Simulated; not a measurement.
**BSi (doublet): one geometry, many settings at distance Si1–B2 = 3.613 Å**

Aim: run BSi (doublet) at one geometry under a spread of methods and options, and see what each costs and gives.

The runs use an electronic-structure code, Gaussian basis; the settings change from run to run.

13 further runs of the same task are left out: 3 for a known fault of the program, 9 that didn't finish, 1 set aside as unsound or not needed.

### Step 1. What is computed

The geometry derives from a PBE0/def2-TZVP stationary point (not a proven minimum). One bond is set to the value named and the two fragments are kept rigid.

2 atoms, charge 0, spin multiplicity 2.

Atoms are counted from 1 here; the program's logs count them from 0.

No contacts short enough for the rule that draws bonds.

### Step 2. MP2 on UHF/def2-SVPD

File in.yaml:

```yaml
crystal:
  periodic: [false, false, false]
  atoms:
    - {symbol: Si, position_ang: [0.000000, 0.000000, 0.000000]}
    - {symbol: B, position_ang: [0.000000, 0.000000, 3.613000]}
basis:
  gaussian: {orbitals: def2-SVPD}
magnetization: {spin_polarized: true, initial_magnetization: 1}
correlation: {method: mp2, electrons: outside_noble_gas}
output: {forces: true}
```

Command:

```
$ dft run in.yaml --threads 1 --pin off --events-out ev --progress --plain --max-ram 2393MiB
```

The program printed:

```text
Functional definition: HF
  name "HF"
  cite "Fock, Z. Phys. 61, 126 (1930) doi:10.1007/BF01340294"
  parent pbe
  exchange = exact_x
  correlation = 0
429 factors; integrals over basis functions are off by at most 5.9e-4 eV
mean field evaluation 1: about -8521.0272 eV, gradient 7.1e0 eV
mean field evaluation 2: about -8521.0277 eV, gradient 7.1e0 eV
mean field evaluation 4: about -8522.3416 eV, gradient 2.0e0 eV
mean field evaluation 8: about -8522.3985 eV, gradient 1.9e-1 eV
mean field evaluation 16: about -8524.0879 eV, gradient 7.8e-4 eV
mean field evaluation 32: about -8524.1546 eV, gradient 9.7e-1 eV
mean field evaluation 64: about -8524.1425 eV, gradient 1.9e-1 eV
mean field evaluation 96: about -8524.0878 eV, gradient 1.9e-3 eV
mean field evaluation 128: about -8524.1434 eV, gradient 1.5e-6 eV
mean field evaluation 160: about -8523.9116 eV, gradient 3.2e-6 eV
mean field evaluation 192: about -8524.2118 eV, gradient 2.1e-1 eV
mean field evaluation 224: about -8524.1232 eV, gradient 8.9e-1 eV
mean field evaluation 256: about -8524.0449 eV, gradient 1.5e0 eV
mean field evaluation 288: about -8523.8249 eV, gradient 1.7e-1 eV
mean field evaluation 320: about -8524.1385 eV, gradient 1.2e-1 eV
mean field evaluation 352: about -8522.3970 eV, gradient 9.6e-4 eV
mean field -8524.21851464 eV, -313.2592524902 hartree, gradient 1.7e-6 eV, S^2 1.780502; 24 other end points of the search recorded, 0 dependent functions left out
6 core orbitals not correlated: weight in the atoms' cores, before any rotation towards them, 1.000 or more for the frozen orbitals, at most 0.000 for the correlated occupied ones
reference -8524.21851464 eV, -313.2592524902 hartree; 4, 3 occupied and 34, 35 virtual orbitals, 429 factors
second order -2.33674910 eV of doubles, -0.00000000 eV of singles
the calculation of the forces begins
Total energy: -8526.55526374 eV, -313.3451264359 hartree
Atom 0 at     0.000000     0.000000     0.000000 Å, force     0.000000    -0.000000     0.176770 eV/Å
Atom 1 at     0.000000     0.000000     3.613000 Å, force    -0.000000     0.000000    -0.176770 eV/Å
Dipole moment:    -0.000000     0.000000     0.150820 e Å
```

Run time: 2.7 s. Hardware: 1 thread of AMD EPYC 7B13, shared host.

From the report: ⟨S²⟩ of the determinant 1.781 (pure doublet: 0.75). The determinant is far from a pure spin state, so its energy mixes those of several spin states (harmless only where they are near-degenerate, as at dissociation).

### Step 3. CASCI(5,3)/6-31G

File in.yaml:

```yaml
crystal:
  periodic: [false, false, false]
  atoms:
    - {symbol: Si, position_ang: [0.000000, 0.000000, 0.000000]}
    - {symbol: B, position_ang: [0.000000, 0.000000, 3.613000]}
basis:
  gaussian: {orbitals: 6-31G}
magnetization: {spin_polarized: false, initial_magnetization: 1}
correlation: {active_space: {window: {electrons: 5, orbitals: 3}, fixed_orbitals: true}}
```

Same command.

The program printed:

```text
Functional definition: HF
  name "HF"
  cite "Fock, Z. Phys. 61, 126 (1930) doi:10.1007/BF01340294"
  parent pbe
  exchange = exact_x
  correlation = 0
266 factors; integrals over basis functions are off by at most 1.6e-4 eV
mean field evaluation 1: about -8523.3056 eV, gradient 1.1e1 eV
mean field evaluation 2: about -8523.3140 eV, gradient 1.1e1 eV
mean field evaluation 4: about -8524.4814 eV, gradient 5.4e0 eV
mean field evaluation 8: about -8524.9640 eV, gradient 4.6e-1 eV
mean field evaluation 16: about -8519.6402 eV, gradient 2.2e1 eV
mean field evaluation 32: about -8525.0761 eV, gradient 1.1e-2 eV
mean field evaluation 64: about -8523.1710 eV, gradient 1.1e1 eV
mean field evaluation 96: about -8525.1881 eV, gradient 1.6e0 eV
mean field evaluation 128: about -8524.4831 eV, gradient 8.5e0 eV
mean field evaluation 160: about -8525.0899 eV, gradient 5.2e-1 eV
mean field evaluation 192: about -8525.0761 eV, gradient 5.7e-4 eV
mean field evaluation 224: about -8525.2024 eV, gradient 3.2e-2 eV
mean field evaluation 256: about -8525.2027 eV, gradient 4.5e-2 eV
mean field evaluation 288: about -8522.2724 eV, gradient 1.2e1 eV
mean field evaluation 320: about -8525.1382 eV, gradient 9.1e-1 eV
mean field evaluation 352: about -8525.0310 eV, gradient 2.0e-6 eV
mean field evaluation 384: about -8524.9656 eV, gradient 4.9e-1 eV
mean field -8525.20286417 eV, -313.2954266682 hartree, gradient 1.7e-6 eV, S^2 0.750000; 27 other end points of the search recorded, 0 dependent functions left out
reference -8525.20286417 eV, -313.2954266682 hartree; 10, 9 occupied and 12, 13 virtual orbitals, 266 factors
state -8525.20286417 eV, -313.2954266682 hartree
Total energy: -8525.20286417 eV, -313.2954266682 hartree
```

Wall time 0.66 s (1 thread of AMD EPYC 7B13, shared host).

From the report: 2 determinants; active occupations 2.00, 2.00, 1.00. With so small a space the active step adds no correlation: the energy is the mean field's.

### Step 4. BCCD on ROHF/def2-mTZVP

File in.yaml:

```yaml
crystal:
  periodic: [false, false, false]
  atoms:
    - {symbol: Si, position_ang: [0.000000, 0.000000, 0.000000]}
    - {symbol: B, position_ang: [0.000000, 0.000000, 3.613000]}
basis:
  gaussian: {orbitals: def2-mTZVP}
magnetization: {spin_polarized: false, initial_magnetization: 1}
correlation: {method: bccd, electrons: all}
output: {forces: true}
```

Same command.

The program printed:

```text
Functional definition: HF
  name "HF"
  cite "Fock, Z. Phys. 61, 126 (1930) doi:10.1007/BF01340294"
  parent pbe
  exchange = exact_x
  correlation = 0
354 factors; integrals over basis functions are off by at most 6.6e-4 eV
mean field evaluation 1: about -8524.6509 eV, gradient 8.4e0 eV
mean field evaluation 2: about -8524.6511 eV, gradient 8.4e0 eV
mean field evaluation 4: about -8525.3263 eV, gradient 3.1e0 eV
mean field evaluation 8: about -8525.7299 eV, gradient 3.0e-1 eV
mean field evaluation 16: about -8525.5924 eV, gradient 2.5e0 eV
mean field evaluation 32: about -8524.6016 eV, gradient 1.0e1 eV
mean field evaluation 64: about -8524.3781 eV, gradient 7.4e-3 eV
mean field evaluation 96: about -8525.7698 eV, gradient 2.8e-6 eV
mean field evaluation 128: about -8525.8561 eV, gradient 1.8e-1 eV
mean field evaluation 160: about -8525.9081 eV, gradient 1.3e-1 eV
mean field evaluation 192: about -8525.9096 eV, gradient 1.0e-1 eV
mean field evaluation 224: about -8525.8633 eV, gradient 8.0e-3 eV
mean field evaluation 256: about -8525.7698 eV, gradient 9.8e-6 eV
mean field evaluation 288: about -8525.5118 eV, gradient 4.9e0 eV
mean field evaluation 320: about -8522.5863 eV, gradient 4.1e0 eV
mean field evaluation 352: about -8525.6882 eV, gradient 3.0e-3 eV
mean field evaluation 384: about -8525.8557 eV, gradient 1.8e-2 eV
mean field evaluation 416: about -8525.6535 eV, gradient 2.9e0 eV
mean field evaluation 448: about -8523.0872 eV, gradient 3.1e0 eV
mean field evaluation 480: about -8523.2729 eV, gradient 4.4e-1 eV
mean field evaluation 512: about -8523.2599 eV, gradient 3.5e-1 eV
mean field evaluation 544: about -8522.9140 eV, gradient 3.0e0 eV
mean field evaluation 576: about -8525.7698 eV, gradient 7.9e-3 eV
mean field evaluation 608: about -8525.5744 eV, gradient 3.4e0 eV
mean field evaluation 640: about -8525.8556 eV, gradient 2.4e-2 eV
mean field evaluation 672: about -8525.8536 eV, gradient 1.7e0 eV
mean field evaluation 704: about -8525.8486 eV, gradient 4.2e-1 eV
mean field evaluation 736: about -8525.7307 eV, gradient 3.8e-2 eV
mean field evaluation 768: about -8525.7697 eV, gradient 5.1e-2 eV
mean field evaluation 800: about -8521.5296 eV, gradient 7.1e0 eV
mean field evaluation 832: about -8521.7314 eV, gradient 1.1e-1 eV
mean field evaluation 864: about -8525.7307 eV, gradient 7.3e-2 eV
mean field evaluation 896: about -8525.8306 eV, gradient 1.5e0 eV
mean field evaluation 928: about -8521.6666 eV, gradient 6.6e0 eV
mean field evaluation 960: about -8506.6593 eV, gradient 2.4e1 eV
mean field evaluation 992: about -8523.2489 eV, gradient 7.0e-1 eV
mean field evaluation 1024: about -8523.7393 eV, gradient 3.5e0 eV
mean field evaluation 1056: about -8523.3021 eV, gradient 6.1e-1 eV
mean field evaluation 1088: about -8525.8590 eV, gradient 1.3e-1 eV
mean field evaluation 1120: about -8525.7307 eV, gradient 8.5e-5 eV
mean field evaluation 1152: about -8525.6184 eV, gradient 3.2e0 eV
mean field evaluation 1184: about -8525.4564 eV, gradient 2.9e0 eV
mean field evaluation 1216: about -8525.3874 eV, gradient 2.7e-1 eV
mean field evaluation 1248: about -8524.4627 eV, gradient 1.3e-2 eV
mean field -8525.91034121 eV, -313.3214259698 hartree, gradient 2.6e-6 eV, S^2 0.750000; 26 other end points of the search recorded, 0 dependent functions left out
mean field evaluation 1280: about -8527.4428 eV, gradient 7.2e-2 eV
mean field evaluation 1312: about -8527.4192 eV, gradient 3.5e0 eV
mean field evaluation 1344: about -8527.4564 eV, gradient 3.4e-1 eV
mean field evaluation 1376: about -8527.4581 eV, gradient 8.2e-3 eV
mean field evaluation 1408: about -8525.9759 eV, gradient 1.9e0 eV
mean field evaluation 1440: about -8527.5633 eV, gradient 1.5e0 eV
mean field evaluation 1472: about -8527.5780 eV, gradient 2.2e-1 eV
mean field evaluation 1504: about -8527.4844 eV, gradient 1.1e0 eV
mean field evaluation 1536: about -8527.5810 eV, gradient 2.5e-1 eV
mean field evaluation 1568: about -8527.4831 eV, gradient 8.3e-2 eV
mean field evaluation 1600: about -8527.1152 eV, gradient 1.7e-3 eV
mean field evaluation 1632: about -8527.2233 eV, gradient 5.0e-1 eV
mean field evaluation 1664: about -8525.7304 eV, gradient 2.6e-1 eV
mean field evaluation 1696: about -8523.8966 eV, gradient 3.9e0 eV
mean field evaluation 1728: about -8524.4852 eV, gradient 5.5e-5 eV
determinant -8525.91034121 eV, -313.3214259698 hartree, with singles and doubles -8530.86043532 eV, -313.5033385731 hartree
determinant -8525.85565582 eV, -313.3194163189 hartree, with singles and doubles -8530.81674389 eV, -313.5017329427 hartree
determinant -8525.76978997 eV, -313.3162608072 hartree, with singles and doubles -8530.72036944 eV, -313.4981912469 hartree
determinant -8525.73070760 eV, -313.3148245565 hartree, with singles and doubles -8531.73597441 eV, -313.5355140414 hartree
determinant -8525.73070760 eV, -313.3148245565 hartree, with singles and doubles -8531.73597002 eV, -313.5355138798 hartree
determinant -8525.68819037 eV, -313.3132620770 hartree, with singles and doubles -8530.65474177 eV, -313.4957794745 hartree
determinant -8525.38243961 eV, -313.3020259440 hartree, with singles and doubles -8530.47070774 eV, -313.4890163486 hartree
determinant -8524.48524663 eV, -313.2690547101 hartree, with singles and doubles -8530.86110574 eV, -313.5033632104 hartree
determinant -8524.46313379 eV, -313.2682420781 hartree, with singles and doubles -8530.62582508 eV, -313.4947168057 hartree
determinant -8524.37431927 eV, -313.2649782049 hartree, with singles and doubles -8530.87985674 eV, -313.5040522970 hartree
determinant -8523.07584487 eV, -313.2172601505 hartree, with singles and doubles -8530.31215273 eV, -313.4831895597 hartree
determinant -8525.73070760 eV, -313.3148245565 hartree, with singles and doubles -8531.80525913 eV, -313.5380602078 hartree
determinant -8525.73070760 eV, -313.3148245565 hartree, with singles and doubles -8531.80526842 eV, -313.5380605492 hartree
unrestricted determinant -8527.58252703 eV, -313.3828776655 hartree, S^2 1.7646
reference -8525.73070760 eV, -313.3148245565 hartree; 10, 9 occupied and 31, 32 virtual orbitals, 354 factors
second order -4.42236606 eV of doubles, -0.04662164 eV of singles
cycle   1  -6.16291312 eV  change   -8.8e-2 eV  update   6.0e-2
cycle   2  -6.17670266 eV  change   -1.4e-2 eV  update   3.2e-2
cycle   3  -6.14696140 eV  change    3.0e-2 eV  update   2.5e-2
cycle   4  -6.15708506 eV  change   -1.0e-2 eV  update   2.3e-2
cycle   5  -6.19606106 eV  change   -3.9e-2 eV  update   2.1e-2
cycle   6  -6.20041505 eV  change   -4.4e-3 eV  update   1.5e-2
cycle   7  -6.18833405 eV  change    1.2e-2 eV  update   8.0e-3
cycle   8  -6.18884173 eV  change   -5.1e-4 eV  update   4.4e-3
cycle   9  -6.18940980 eV  change   -5.7e-4 eV  update   3.3e-3
cycle  10  -6.18805337 eV  change    1.4e-3 eV  update   2.2e-3
cycle  11  -6.18825763 eV  change   -2.0e-4 eV  update   1.1e-3
cycle  12  -6.18790441 eV  change    3.5e-4 eV  update   5.8e-4
cycle  13  -6.18811471 eV  change   -2.1e-4 eV  update   3.7e-4
cycle  14  -6.18762509 eV  change    4.9e-4 eV  update   2.6e-4
cycle  15  -6.18757451 eV  change    5.1e-5 eV  update   8.4e-5
cycle  16  -6.18758467 eV  change   -1.0e-5 eV  update   5.2e-5
cycle  17  -6.18761316 eV  change   -2.8e-5 eV  update   3.2e-5
cycle  18  -6.18761442 eV  change   -1.3e-6 eV  update   1.6e-5
cycle  19  -6.18761191 eV  change    2.5e-6 eV  update   1.0e-5
cycle  20  -6.18761105 eV  change    8.6e-7 eV  update   5.5e-6
cycle  21  -6.18761140 eV  change   -3.5e-7 eV  update   3.4e-6
cycle  22  -6.18761064 eV  change    7.6e-7 eV  update   2.1e-6
cycle  23  -6.18761135 eV  change   -7.1e-7 eV  update   1.2e-6
cycle  24  -6.18761098 eV  change    3.7e-7 eV  update   5.2e-7
cycle  25  -6.18761148 eV  change   -5.0e-7 eV  update   3.1e-7
WARN: these amplitudes may be one of several solutions (largest doubles amplitude 0.12, level shift 1.31 eV)
the calculation of the forces begins
Total energy: -8531.91831908 eV, -313.5422150843 hartree
Atom 0 at     0.000000     0.000000     0.000000 Å, force    -0.000000    -0.000000     0.209138 eV/Å
Atom 1 at     0.000000     0.000000     3.613000 Å, force     0.000000     0.000000    -0.209138 eV/Å
Dipole moment:    -0.000000     0.000000     0.021331 e Å
```

Wall time 19 s (1 thread of AMD EPYC 7B13, shared host).

From the report: correlation -6.1876 eV; largest double amplitude 0.12. The report flags that the cluster equations may have other roots.

### Step 5. HF/aug-cc-pVDZ

File in.yaml:

```yaml
crystal:
  periodic: [false, false, false]
  atoms:
    - {symbol: Si, position_ang: [0.000000, 0.000000, 0.000000]}
    - {symbol: B, position_ang: [0.000000, 0.000000, 3.613000]}
basis:
  gaussian: {orbitals: aug-cc-pVDZ}
magnetization: {spin_polarized: false, initial_magnetization: 1}
hamiltonian: {xc: hf}
output: {orbitals: {seedname: orbitals}}
```

Same command.

The program printed:

```text
Functional definition: HF
  name "HF"
  cite "Fock, Z. Phys. 61, 126 (1930) doi:10.1007/BF01340294"
  parent pbe
  exchange = exact_x
  correlation = 0
510 factors; integrals over basis functions are off by at most 5.3e-4 eV
mean field evaluation 1: about -8524.7150 eV, gradient 7.7e0 eV
mean field evaluation 2: about -8524.7156 eV, gradient 7.7e0 eV
mean field evaluation 4: about -8525.4543 eV, gradient 2.8e0 eV
mean field evaluation 8: about -8525.7723 eV, gradient 6.6e-1 eV
mean field evaluation 16: about -8523.2365 eV, gradient 2.1e1 eV
mean field evaluation 32: about -8525.2292 eV, gradient 2.3e0 eV
mean field evaluation 64: about -8525.7711 eV, gradient 5.5e-1 eV
mean field evaluation 96: about -8524.4924 eV, gradient 4.0e0 eV
mean field evaluation 128: about -8525.6825 eV, gradient 3.0e-2 eV
mean field evaluation 160: about -8525.8901 eV, gradient 1.1e0 eV
mean field evaluation 192: about -8525.8075 eV, gradient 9.4e-1 eV
mean field evaluation 224: about -8525.6815 eV, gradient 2.1e-1 eV
mean field evaluation 256: about -8525.6969 eV, gradient 1.8e-1 eV
mean field evaluation 288: about -8525.8962 eV, gradient 8.3e-2 eV
mean field evaluation 320: about -8525.8532 eV, gradient 1.9e-1 eV
mean field evaluation 352: about -8525.7443 eV, gradient 5.3e-1 eV
mean field evaluation 384: about -8525.8028 eV, gradient 1.1e0 eV
mean field evaluation 416: about -8525.6821 eV, gradient 1.3e-1 eV
mean field evaluation 448: about -8523.2769 eV, gradient 6.4e-1 eV
mean field -8525.92588914 eV, -313.3219973456 hartree, gradient 1.9e-6 eV, S^2 0.750000; 11 other end points of the search recorded, 0 dependent functions left out
reference -8525.92588914 eV, -313.3219973456 hartree; 10, 9 occupied and 40, 41 virtual orbitals, 510 factors
Total energy: -8525.92588914 eV, -313.3219973456 hartree
```

It took 1.8 s on 1 thread of AMD EPYC 7B13, shared host.

(Part 1 of 2 ends here.)
